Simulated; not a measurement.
Property card for SiC

SiC:
```yaml
crystal:
  lattice:
    - [3.07804, 0.00000, 0.00000]
    - [-1.53902, 2.66566, 0.00000]
    - [0.00000, 0.00000, 10.07606]
  atoms:
    - { symbol: Si, position: [0.00000, 0.00000, 0.00032] }
    - { symbol: Si, position: [0.00000, 0.00000, 0.50032] }
    - { symbol: Si, position: [0.66667, 0.33333, 0.75024] }
    - { symbol: Si, position: [0.33333, 0.66667, 0.25024] }
    - { symbol: C, position: [0.00000, 0.00000, 0.81286] }
    - { symbol: C, position: [0.00000, 0.00000, 0.31286] }
    - { symbol: C, position: [0.66667, 0.33333, 0.56221] }
    - { symbol: C, position: [0.33333, 0.66667, 0.06221] }
```

Space group P6_3mc (No. 186), 4H polytype; conventional cell a = 3.078 Å, b = 3.078 Å, c = 10.076 Å, α = 90.00°, β = 90.00°, γ = 120.00°.

Method: plane-wave PAW PBEsol. Structure relaxed to zero pressure with the same functional. Other levels are named where they apply.

Cell and energy:

Volume per atom: 10.33 Å³
Density: 3.22 g/cm³
Formation energy from the elements (no fitted shifts): -25 kJ/mol of atoms

Electronic structure:

* **Band gap**: 2.12 eV (indirect)
* **Valence-band maximum**: at Γ
* **Conduction-band minimum**: at M (3 equivalent valleys)
* **Smallest direct gap on the standard path**: 3.24 eV
* **Electron effective mass**: 0.28, 0.31, 0.56 mₑ (principal values)
* **Hole effective mass, band 1 of 2 at the edge**: 3.7 along x, 1.6 along z (mₑ)
* **Hole effective mass, band 2 of 2 at the edge**: 0.31 along x, 1.6 along z (mₑ)
* **HSE06 gap on the PBEsol cell**: 3.14 eV

Mechanics:

Bulk modulus (Birch–Murnaghan fit): 222 GPa
Pressure derivative B′: 3.9
Elastic constants (relaxed ions, GPa): C11 = 496, C12 = 114, C13 = 58.4, C33 = 545, C44 = 157
Mechanical stability: stable (all eigenvalues of C positive)
Hill bulk and shear moduli: 222 and 186 GPa
Young's modulus: 436 GPa
Poisson's ratio: 0.17
Debye temperature from the elastic constants: 1140 K
Piezoelectric stress constants (proper, relaxed ions, C/m²): e15 = e24 = 0.05, e31 = e32 = 0.11, e33 = -0.26

Dielectric response:

* **Electronic dielectric constant ε∞ (DFPT)**: 7.09 (xx = yy), 7.40 (zz)
* **Static dielectric constant ε0 (ions relaxed, cell fixed)**: 10.4 (xx = yy), 11.1 (zz)
* **Born charges (a third of the trace)**: Si +2.68 to +2.78, C -2.73 e
* **Largest static χ(2) component**: 23 pm/V

Phonons:

- Highest zone-centre frequency (without LO–TO term) = 27.20 THz
- Zone-centre stability = no imaginary mode at Γ

Measured values beside these (the calculation is for a static lattice, so differences also hold thermal and zero-point effects unless the basis says static lattice):

| quantity | measured | PBEsol | basis and source |
|---|---|---|---|
| gap (eV) | 3.26 | 2.12; HSE06 3.14 | temperature not stated; as given in Daiki Deguchi, Kazunori Sato, Hiori Kino et al., Japanese Journal of Applied Physics (2016), arXiv:1512.06930 |

Symmetry was held in the PBEsol relaxation. Signs of piezoelectric constants follow the polarity of the cell as given. The references are the lowest solids computed at this level, not always the standard phases.

Potentials: the later of the program's two PAW sets.
